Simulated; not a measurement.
# C3H9N: geometry optimisation

What geometry does C3H9N take? Wanted for C3H9N: a geometry optimisation.

All numbers are computed with an electronic-structure code, driven from Python. Level of theory: r2SCAN+D4/def2-SVP.

**Measured values to compare with.**

From NIST CCCBDB Release 22 (SRD 101), experimental dipoles, for the gas of C3H9N: dipole moment 1.17 D.

How close the calculation comes is told below.

## (1) The structure

Bond lengths: C1–C2 1.521 Å, C2–C3 1.527 Å, C3–N4 1.458 Å, C1–H5 1.095 Å, C1–H6 1.095 Å, C1–H7 1.095 Å, C2–H8 1.097 Å, C2–H9 1.097 Å, C3–H10 1.096 Å, C3–H11 1.095 Å, N4–H12 1.019 Å, N4–H13 1.019 Å. Angles (14 of 21 angles, heavy atoms first): C1–C2–C3 111.4°, C2–C3–N4 110.3°, C1–C2–H8 109.0°, C1–C2–H9 109.0°, C3–C2–H8 110.1°, C3–C2–H9 110.1°, C2–C1–H5 110.3°, C2–C1–H6 111.0°, C2–C1–H7 111.0°, C2–C3–H10 110.3°, C2–C3–H11 110.1°, N4–C3–H10 109.3°, N4–C3–H11 109.0°, C3–N4–H12 109.7°.

Input file c3h9n.xyz:

```xyz
13

C     1.69160    0.18740    0.41570
C     0.46050    0.20630   -0.47720
C    -0.76310   -0.34360    0.25140
N    -1.92680   -0.32280   -0.62690
H     2.55720    0.58470   -0.12360
H     1.53740    0.80050    1.30940
H     1.92910   -0.83250    0.73500
H     0.66190   -0.38850   -1.37640
H     0.27350    1.23600   -0.80520
H    -0.97240    0.25400    1.14550
H    -0.57820   -1.37360    0.57450
H    -2.12570    0.63560   -0.91100
H    -2.74520   -0.64350   -0.11120
```

## (2) The code

Input file c3h9n_opt.py:

```python
# -*- coding: utf-8 -*-
"""Relax the C3H9N molecule."""

from dataclasses import dataclass
import itertools

import dft as az
from ase.data import atomic_numbers, covalent_radii
import numpy as np


@dataclass(frozen=True)
class Settings:
    basis_set: str = "def2-SVP"
    xc: str = "r2SCAN"
    dispersion: str = "d4"


cfg = Settings()

mol = az.Crystal.molecule_from_extxyz("c3h9n.xyz")

setup = (
    mol.calculation()
    .basis(gaussian=cfg.basis_set)
    .functional(cfg.xc, dispersion=cfg.dispersion)
)
symbols = [site.symbol for site in mol.cartesian_sites]
start = np.array([site.position_ang for site in mol.cartesian_sites], dtype=float)
def progress(event):
    if event["event"] == "relax_step":
        row = event["data"]
        print(f"step {row['step']:3d}  E = {row['lagrangian_ev']:.6f} eV  largest force component {row['allowed_force_max_ev_ang']:.4f} eV/A")


data = setup.relax(force_tolerance=0.005).session().plan().execute(on_event=progress).report
end = np.array(data["positions_ang"])

print(f"E = {data['free_energy_ev']:.6f} eV = {data['free_energy_ev'] / 27.211386246:.7f} Ha")
print("converged:", data["converged"], " doubts:", data["published_state_doubts"] or "none")

# pairs closer than 1.2 times the sum of covalent radii, before or after
radius = [covalent_radii[atomic_numbers[s]] for s in symbols]
span = lambda where, i, j: np.linalg.norm(where[i] - where[j])
bonded = [(i, j) for i, j in itertools.combinations(range(len(symbols)), 2) if min(span(start, i, j), span(end, i, j)) < 1.2 * (radius[i] + radius[j])]
print("pair        before    after (A)")
for i, j in bonded:
    print(f"{symbols[i]}{i}-{symbols[j]}{j}".ljust(10), f"{span(start, i, j):8.4f} {span(end, i, j):8.4f}")
for first, second in list(itertools.combinations(bonded, 2)):
    shared = set(first) & set(second)
    if shared and symbols[(j := shared.pop())] != "H":
        i, k = sorted((set(first) | set(second)) - {j})
        u, v = end[i] - end[j], end[k] - end[j]
        angle = np.degrees(np.arccos(np.clip(u @ v / np.linalg.norm(u) / np.linalg.norm(v), -1, 1)))
        print(f"final angle {symbols[i]}{i}-{symbols[j]}{j}-{symbols[k]}{k}: {angle:.2f} deg")
```

## (3) Launch

The run is started by

```
$ python c3h9n_opt.py
```

The log of the run:

```text
step   1  E = -4741.351301 eV  largest force component 0.8297 eV/A
step   2  E = -4741.402378 eV  largest force component 0.2327 eV/A
step   3  E = -4741.405805 eV  largest force component 0.1143 eV/A
step   4  E = -4741.406290 eV  largest force component 0.0437 eV/A
step   5  E = -4741.406507 eV  largest force component 0.0164 eV/A
step   6  E = -4741.406552 eV  largest force component 0.0030 eV/A
E = -4741.406561 eV = -174.2434773 Ha
converged: True  doubts: none
pair        before    after (A)
C0-C1        1.5209   1.5232
C0-H4        1.0945   1.1009
C0-H5        1.0947   1.1029
C0-H6        1.0948   1.1028
C1-C2        1.5266   1.5240
C1-H7        1.0968   1.1039
C1-H8        1.0967   1.1070
C2-N3        1.4581   1.4568
C2-H9        1.0956   1.1157
C2-H10       1.0952   1.1057
N3-H11       1.0192   1.0214
N3-H12       1.0191   1.0198
final angle C1-C0-H4: 111.59 deg
final angle C1-C0-H5: 111.43 deg
final angle C1-C0-H6: 111.20 deg
final angle C0-C1-C2: 113.16 deg
final angle C0-C1-H7: 110.82 deg
final angle C0-C1-H8: 109.71 deg
final angle H4-C0-H5: 107.53 deg
final angle H4-C0-H6: 107.51 deg
final angle H5-C0-H6: 107.36 deg
final angle C2-C1-H7: 108.20 deg
final angle C2-C1-H8: 108.78 deg
final angle C1-C2-N3: 110.83 deg
final angle C1-C2-H9: 108.53 deg
final angle C1-C2-H10: 108.82 deg
final angle H7-C1-H8: 105.90 deg
final angle N3-C2-H9: 114.53 deg
final angle N3-C2-H10: 108.10 deg
final angle C2-N3-H11: 109.43 deg
final angle C2-N3-H12: 110.14 deg
final angle H9-C2-H10: 105.79 deg
final angle H11-N3-H12: 105.56 deg
```

Run time: 44 s. Hardware: 1 thread of Arm Neoverse V1, shared host; peak memory 0.22 GiB.

## (4) The run's own record

The report of the run holds:

| item | value |
| --- | --- |
| SCF cycles in all | 73 |
| orbitals | 101 |
| total energy (eV) | -4741.40656 |

## (5) How the relaxation went

Step by step:

```
step  E - E(step 1) (eV)  largest force component (eV/Å)
   1              0.0000                          0.8297
   2             -0.0511                          0.2327
   3             -0.0545                          0.1143
   4             -0.0550                          0.0437
   5             -0.0552                          0.0164
   6             -0.0553                          0.0030
```

Step 1 is the start.

Before: Bond lengths: C1–C2 1.521 Å, C2–C3 1.527 Å, C3–N4 1.458 Å, C1–H5 1.095 Å, C1–H6 1.095 Å, C1–H7 1.095 Å, C2–H8 1.097 Å, C2–H9 1.097 Å, C3–H10 1.096 Å, C3–H11 1.095 Å, N4–H12 1.019 Å, N4–H13 1.019 Å. Angles (14 of 21 angles, heavy atoms first): C1–C2–C3 111.4°, C2–C3–N4 110.3°, C1–C2–H8 109.0°, C1–C2–H9 109.0°, C3–C2–H8 110.1°, C3–C2–H9 110.1°, C2–C1–H5 110.3°, C2–C1–H6 111.0°, C2–C1–H7 111.0°, C2–C3–H10 110.3°, C2–C3–H11 110.1°, N4–C3–H10 109.3°, N4–C3–H11 109.0°, C3–N4–H12 109.7°.

After: Bond lengths: C1–C2 1.523 Å, C2–C3 1.524 Å, C3–N4 1.457 Å, C1–H5 1.101 Å, C1–H6 1.103 Å, C1–H7 1.103 Å, C2–H8 1.104 Å, C2–H9 1.107 Å, C3–H10 1.116 Å, C3–H11 1.106 Å, N4–H12 1.021 Å, N4–H13 1.020 Å. Angles (14 of 21 angles, heavy atoms first): C1–C2–C3 113.2°, C2–C3–N4 110.8°, C1–C2–H8 110.8°, C1–C2–H9 109.7°, C3–C2–H8 108.2°, C3–C2–H9 108.8°, C2–C1–H5 111.6°, C2–C1–H6 111.4°, C2–C1–H7 111.2°, C2–C3–H10 108.5°, C2–C3–H11 108.8°, N4–C3–H10 114.5°, N4–C3–H11 108.1°, C3–N4–H12 109.4°.

## (6) What came out

| quantity | value |
| --- | --- |
| total energy | -4741.4066 eV |
| dipole moment | 1.26 D |
| moves of the relaxation | 5 |
| energy gained | 0.055 eV |
| last largest force component | 0.0030 eV/Å |

What this shows: After 5 moves the largest shift is 0.081 Å, of atom 13 (H). A measured dipole moment of C3H9N is 1.17 D (NIST CCCBDB Release 22 (SRD 101), experimental dipoles); the calculated 1.26 D misses it by +7.7 %. The end point is the stationary point reached from this start; no frequency run checks that it is a minimum, and the basis set is modest.
